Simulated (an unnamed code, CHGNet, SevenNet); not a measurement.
Lattice constant a of rock-salt SrSe: levels of theory against measurement

Reference value: 6.234 Å (measured, room temperature, not corrected to a static lattice; as tabulated in Lucero et al. (2012), arXiv:1111.4515).

| level (code) | value (Å) |
|---|---|
| CHGNet-r²SCAN (CHGNet) | 6.276 |
| SevenNet-0 (SevenNet) | 6.302 |
| SevenNet-l3i5 (SevenNet) | 6.301 |
| LDA (unnamed code) | [?] |
| PBE (unnamed code) | [?] |
| PBEsol (unnamed code) | [?] |
| r²SCAN (unnamed code) | 6.274 |
| HSE06 (unnamed code) | 6.271 |
| PBE0 (unnamed code) | 6.269 |

### Question
What belongs in the gaps?

### Answer

- LDA (unnamed code), value (Å): 6.122
- PBE (unnamed code), value (Å): 6.295
- PBEsol (unnamed code), value (Å): 6.196

Differences against the reference: CHGNet-r²SCAN +0.67 %, SevenNet-0 +1.09 %, SevenNet-l3i5 +1.07 %, LDA -1.80 %, PBE +0.98 %, PBEsol -0.61 %, r²SCAN +0.64 %, HSE06 +0.59 %, PBE0 +0.56 %.

The reference is not for a static lattice or low temperature, so close values are not ranked against it. Off by more than 1.25 % (a bound picked here): LDA (-1.80 %).

The measured value isn't corrected to a static lattice, so vibrations enter the comparison. A static lattice is as a rule a little smaller than the measured one.  Cutoffs and k meshes differ between the levels. The unnamed code's density-functional and Hartree–Fock values are scalar-relativistic unless marked +SOC, with PAW data made under PBE.

Machine-learned potentials (CHGNet-r²SCAN, SevenNet-0, SevenNet-l3i5) are trained on DFT data, which may include these solids.

Differences are worked out from the printed values.
